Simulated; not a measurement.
# BH+ (quartet): inputs that go wrong

3 inputs are run for BH+ (quartet) as typed; the log has to tell whether the result can be used and what must change.

The runs use an electronic-structure code, Gaussian basis; the settings change from run to run.

22 further runs of the same task are left out: 4 for a known fault of the program, 3 that didn't finish, 15 set aside as unsound or not needed.

## Step 1: The system

The geometry is a PBE0/def2-TZVP stationary point (not a proven minimum) of the parent state, kept for this charge and spin.

2 atoms, charge 1, spin multiplicity 4.

Atoms are counted from 1 here; the program's logs count them from 0.

Bond lengths: B1–H2 1.194 Å.

## Step 2: Try 1

in.yaml

```yaml
crystal:
  periodic: [false, false, false]
  atoms:
    - {symbol: B, position_ang: [0.000000, 0.000000, 0.000000]}
    - {symbol: H, position_ang: [0.000000, 0.000000, 1.194000]}
basis:
  gaussian: {orbitals: def2-SVP}
total_charge: 1
magnetization: {spin_polarized: false, initial_magnetization: 3}
correlation: {method: sc_nevpt2, electrons: valence, active_space: {window: {electrons: 5, orbitals: 5}, states: [{multiplicity: 4, weights: [1, 1]}], root: 2}}
```

Launch:

```sh
dft run in.yaml --threads 1 --pin off --events-out ev --progress --plain --max-ram 2393MiB
```

The log of the run:

```text
Error: the active space averages no state 2, counted from zero
```

Run time: 0.03 s. Hardware: 1 thread of Intel Xeon Platinum 8259CL at 2.50GHz, shared host.

What is wrong: The run was refused. The root asked for lies beyond the states averaged. Cure: average more states or name a lower root.

## Step 3: Try 2

in.yaml

```yaml
crystal:
  periodic: [false, false, false]
  atoms:
    - {symbol: B, position_ang: [0.000000, 0.000000, 0.000000]}
    - {symbol: H, position_ang: [0.000000, 0.000000, 1.194000]}
basis:
  gaussian: {orbitals: "6-31G*", point_charges: [{charge: 0.50, position_ang: [3.697, -0.796, -0.213]}]}
total_charge: 1
magnetization: {spin_polarized: false, initial_magnetization: 4}
correlation: {method: bccd, electrons: outside_noble_gas}
accuracy: high
scf: {lower_state_search: off}
```

The command is unchanged.

The log of the run:

```text
Error: a molecule whose nuclei and cores have a total charge of 6 cannot have a net charge of 1 together with 4 unpaired electrons
```

Wall time 0.03 s (1 thread of Intel Xeon Platinum 8259CL at 2.50GHz, shared host).

Diagnosis: The run was refused. The number of unpaired electrons doesn't fit the electron count. Cure: make charge and initial_magnetization agree.

## Step 4: Try 3

in.yaml

```yaml
crystal:
  periodic: [false, false, false]
  atoms:
    - {symbol: B, position_ang: [0.000000, 0.000000, 0.000000]}
    - {symbol: H, position_ang: [0.000000, 0.000000, 1.194000]}
basis:
  gaussian: {orbitals: def2-SVPD}
total_charge: 1
magnetization: {spin_polarized: false, initial_magnetization: 3}
correlation: {method: sc_nevpt2, electrons: outside_noble_gas, active_space: {window: {electrons: 5, orbitals: 5}, states: [{multiplicity: 4, irrep: T2g, weights: [1]}]}}
scf: {lower_state_search: full}
```

Same command.

The log of the run:

```text
Functional definition: HF
  name "HF"
  cite "Fock, Z. Phys. 61, 126 (1930) doi:10.1007/BF01340294"
  parent pbe
  exchange = exact_x
  correlation = 0
456 factors; integrals over basis functions are off by at most 2.5e-7 eV
mean field evaluation 1: about -667.8217 eV, gradient 8.0e0 eV
mean field evaluation 2: about -667.8275 eV, gradient 8.1e0 eV
mean field evaluation 4: about -668.5206 eV, gradient 2.8e-1 eV
mean field evaluation 8: about -668.5218 eV, gradient 2.4e-6 eV
mean field evaluation 16: about -668.5218 eV, gradient 1.1e-6 eV
mean field evaluation 32: about -668.5092 eV, gradient 6.6e-2 eV
mean field evaluation 64: about -668.5218 eV, gradient 8.8e-4 eV
mean field -668.52179545 eV, -24.5677228425 hartree, gradient 3.6e-6 eV, S^2 3.750000; 6 other end points of the search recorded, 0 dependent functions left out
reference -668.52179545 eV, -24.5677228425 hartree; 4, 1 occupied and 24, 27 virtual orbitals, 456 factors
Error: the irrep T2g is not accepted for these orbitals, which take A1, B1, B2, A2, or 1 to 4
```

Run time: 0.24 s. Hardware: 1 thread of Intel Xeon Platinum 8259CL at 2.50GHz, shared host.

Diagnosis: The run stopped with an error. The symmetry label isn't in the molecule's group. Fix: name an irrep that the log lists.

## Step 5: Summary

```csv
try,level,ended,cause,time
1,"NEVPT2(5,5)/def2-SVP",refused,the root asked for lies beyond the states averaged,0.03 s
2,BCCD on ROHF/6-31G*,refused,the number of unpaired electrons doesn't fit the electron count,0.03 s
3,"NEVPT2(5,5)/def2-SVPD",stopped by an error,the symmetry label isn't in the molecule's group,0.24 s
```

2 refused, 1 stopped by an error.
